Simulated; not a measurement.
**CH2Mg (quintet): wave-function methods side by side, def2-QZVPP**

Aim: climb from Hartree-Fock through coupled cluster for CH2Mg (quintet) at one geometry and basis, and see what each rung misses.

The runs use an electronic-structure code, Gaussian basis; def2-QZVPP, core rule «outside noble gas», up to 6 orbitals frozen.

To be run: UHF; ROHF; CCSD(T) on UHF.

2 further runs of the same task are left out: 2 set aside as unsound or not needed.

## 1. The geometry

The geometry is a PBE0/def2-TZVP stationary point (not a proven minimum) of the parent state, kept for this charge and spin.

4 atoms, charge 0, spin multiplicity 5.

Atoms are counted from 1 here; the program's logs count them from 0.

Bond lengths: C1–Mg2 2.007 Å, C1–H3 1.089 Å, Mg2–H4 1.696 Å. Angles: Mg2–C1–H3 180.0°, C1–Mg2–H4 180.0°.

In the tables R marks a restricted open-shell determinant and U an unrestricted one; energies count from the table's Hartree-Fock row.

## 2. UHF

in.yaml

```yaml
crystal:
  periodic: [false, false, false]
  atoms:
    - {symbol: C, position_ang: [0.000000, 0.000000, 1.155397]}
    - {symbol: Mg, position_ang: [0.000000, 0.000000, -0.851568]}
    - {symbol: H, position_ang: [0.000000, 0.000000, 2.244181]}
    - {symbol: H, position_ang: [0.000000, 0.000000, -2.548010]}
basis:
  gaussian: {orbitals: "def2-QZVPP.json"}
magnetization: {spin_polarized: true, initial_magnetization: 4}
hamiltonian: {xc: hf}
output: {orbitals: {seedname: orbitals}}
```

Command:

```sh
dft run in.yaml --threads 1 --pin off --events-out ev --progress --plain --max-ram 2393MiB
```

The log of the run:

```text
Functional definition: HF
  name "HF"
  cite "Fock, Z. Phys. 61, 126 (1930) doi:10.1007/BF01340294"
  parent pbe
  exchange = exact_x
  correlation = 0
766 factors; their error is unknown
mean field evaluation 1: about -6484.7207 eV, gradient 1.1e1 eV
mean field evaluation 2: about -6485.7795 eV, gradient 4.4e0 eV
mean field evaluation 4: about -6486.2368 eV, gradient 1.5e0 eV
mean field evaluation 8: about -6486.4969 eV, gradient 3.9e-1 eV
mean field evaluation 16: about -6486.6986 eV, gradient 5.9e-6 eV
mean field evaluation 32: about -6486.6986 eV, gradient 5.7e-3 eV
mean field evaluation 64: about -6486.6965 eV, gradient 7.4e-2 eV
mean field evaluation 96: about -6486.6979 eV, gradient 3.4e-2 eV
mean field evaluation 128: about -6486.2925 eV, gradient 1.5e-1 eV
mean field evaluation 160: about -6486.5003 eV, gradient 2.3e-1 eV
mean field -6486.69855519 eV, -238.3817750609 hartree, gradient 2.4e-6 eV, S^2 6.017807; 7 other end points of the search recorded, 0 dependent functions left out
reference -6486.69855519 eV, -238.3817750609 hartree; 12, 8 occupied and 168, 172 virtual orbitals, 766 factors
Total energy: -6486.69855519 eV, -238.3817750609 hartree
```

Run time: 19 s. Hardware: 1 thread of Arm Neoverse V1, shared host; peak memory 0.35 GiB.

From the report: ⟨S²⟩ of the determinant 6.018 (pure quintet: 6.00).

## 3. ROHF

in.yaml, as its differences from that of step 2:

```diff
@@ -9,3 +9,3 @@
   gaussian: {orbitals: "def2-QZVPP.json"}
-magnetization: {spin_polarized: true, initial_magnetization: 4}
+magnetization: {spin_polarized: false, initial_magnetization: 4}
 hamiltonian: {xc: hf}
```

Same command.

The log of the run:

```text
Functional definition: HF
  name "HF"
  cite "Fock, Z. Phys. 61, 126 (1930) doi:10.1007/BF01340294"
  parent pbe
  exchange = exact_x
  correlation = 0
766 factors; their error is unknown
mean field evaluation 1: about -6484.6266 eV, gradient 1.2e1 eV
mean field evaluation 2: about -6485.7006 eV, gradient 3.9e0 eV
mean field evaluation 4: about -6486.1541 eV, gradient 2.7e0 eV
mean field evaluation 8: about -6486.3231 eV, gradient 2.1e-1 eV
mean field evaluation 16: about -6486.5209 eV, gradient 2.7e-4 eV
mean field evaluation 32: about -6486.4518 eV, gradient 7.1e-1 eV
mean field evaluation 64: about -6483.6258 eV, gradient 1.1e1 eV
mean field evaluation 96: about -6486.0882 eV, gradient 8.5e-7 eV
mean field evaluation 128: about -6471.7237 eV, gradient 1.3e1 eV
mean field -6486.52087957 eV, -238.3752456024 hartree, gradient 2.6e-6 eV, S^2 6.000000; 2 other end points of the search recorded, 0 dependent functions left out
reference -6486.52087957 eV, -238.3752456024 hartree; 12, 8 occupied and 168, 172 virtual orbitals, 766 factors
Total energy: -6486.52087957 eV, -238.3752456024 hartree
```

Run time: 10 s. Hardware: 1 thread of Arm Neoverse V1, shared host; peak memory 0.35 GiB.

## 4. CCSD(T) on UHF

in.yaml, as its differences from that of step 3:

```diff
@@ -9,4 +9,3 @@
   gaussian: {orbitals: "def2-QZVPP.json"}
-magnetization: {spin_polarized: false, initial_magnetization: 4}
-hamiltonian: {xc: hf}
-output: {orbitals: {seedname: orbitals}}
+magnetization: {spin_polarized: true, initial_magnetization: 4}
+correlation: {method: ccsd_t, electrons: outside_noble_gas}
```

Command:

```sh
dft run in.yaml --threads 4 --pin off --events-out ev --progress --plain --max-ram 9574MiB
```

The log of the run:

```text
Functional definition: HF
  name "HF"
  cite "Fock, Z. Phys. 61, 126 (1930) doi:10.1007/BF01340294"
  parent pbe
  exchange = exact_x
  correlation = 0
1104 factors; integrals over basis functions are off by at most 1.3e-3 eV
mean field evaluation 1: about -6484.9153 eV, gradient 1.1e1 eV
mean field evaluation 2: about -6484.9184 eV, gradient 1.1e1 eV
mean field evaluation 4: about -6486.2624 eV, gradient 2.7e0 eV
mean field evaluation 8: about -6486.6903 eV, gradient 4.1e-1 eV
mean field evaluation 16: about -6486.6956 eV, gradient 2.5e-1 eV
mean field evaluation 32: about -6486.6625 eV, gradient 9.4e-1 eV
mean field evaluation 64: about -6484.9153 eV, gradient 1.1e1 eV
mean field evaluation 96: about -6486.6659 eV, gradient 3.5e-1 eV
mean field evaluation 128: about -6486.2991 eV, gradient 1.6e-2 eV
mean field evaluation 160: about -6486.2989 eV, gradient 1.8e-1 eV
mean field evaluation 192: about -6485.9990 eV, gradient 5.5e-1 eV
mean field evaluation 224: about -6486.0657 eV, gradient 8.2e-1 eV
mean field evaluation 256: about -6485.9013 eV, gradient 9.5e-1 eV
mean field evaluation 288: about -6484.6418 eV, gradient 5.6e0 eV
mean field evaluation 320: about -6485.0963 eV, gradient 6.6e-1 eV
mean field evaluation 352: about -6485.0841 eV, gradient 2.9e-1 eV
mean field evaluation 384: about -6485.0667 eV, gradient 3.7e-1 eV
mean field evaluation 416: about -6485.0820 eV, gradient 2.8e-1 eV
mean field evaluation 448: about -6486.6987 eV, gradient 4.0e-6 eV
mean field -6486.69875223 eV, -238.3817823019 hartree, gradient 1.4e-9 eV, S^2 6.017807; 12 other end points of the search recorded, 0 dependent functions left out
determinant -6486.69875223 eV, -238.3817823019 hartree, with singles and doubles -6491.24804829 eV, -238.5489658487 hartree
determinant -6486.69874937 eV, -238.3817821969 hartree, with singles and doubles -6491.24890362 eV, -238.5489972814 hartree
determinant -6486.29231320 eV, -238.3668459432 hartree, with singles and doubles -6490.72409256 eV, -238.5297108307 hartree
determinant -6486.69875223 eV, -238.3817823019 hartree, with singles and doubles -6491.16502663 eV, -238.5459148588 hartree
determinant -6486.69874937 eV, -238.3817821969 hartree, with singles and doubles -6491.16516115 eV, -238.5459198027 hartree
determinant -6486.29231320 eV, -238.3668459432 hartree, with singles and doubles -6490.64225142 eV, -238.5267032243 hartree
6 core orbitals not correlated: weight in the atoms' cores, before any rotation towards them, 1.000 or more for the frozen orbitals, at most 0.000 for the correlated occupied ones
reference -6486.69874937 eV, -238.3817821969 hartree; 6, 2 occupied and 168, 172 virtual orbitals, 1104 factors
second order -3.91245927 eV of doubles, -0.00000000 eV of singles
cycle   1  -4.46641223 eV  change   -4.4e-7 eV  update   2.4e-6
perturbative correction -0.19915790 eV, -0.0073189178 hartree
Total energy: -6491.36431949 eV, -238.5532387365 hartree
```

Wall time 91 s (4 threads of Arm Neoverse V1, shared host); peak memory 3.9 GiB.

From the report: ⟨S²⟩ of the determinant 6.018 (pure quintet: 6.00); correlation -4.6656 eV; T1 0.031; largest double amplitude 0.03.

## 5. All levels against the top one

No level here is safe as a reference; UCCSD(T) serves as a yardstick only. 

Differences are taken before rounding.

| method | energy from the lowest ROHF (kJ/mol) | from UCCSD(T) (kJ/mol) | time |
| --- | --- | --- | --- |
| ROHF | 0.0 | +467.3 |  |
| UHF | -17.2 | +450.2 |  |
| UMP2 | -394.7 | +72.7 |  |
| UCCSD | -448.1 | +19.2 |  |
| UCCSD(T) | -467.3 | 0 | 91 s |

## 6. Outcome

| quantity | value |
| --- | --- |
| UCCSD(T) from the ROHF energy | -4.8434 eV |
| UMP2 from UCCSD(T) | +72.7 kJ/mol |
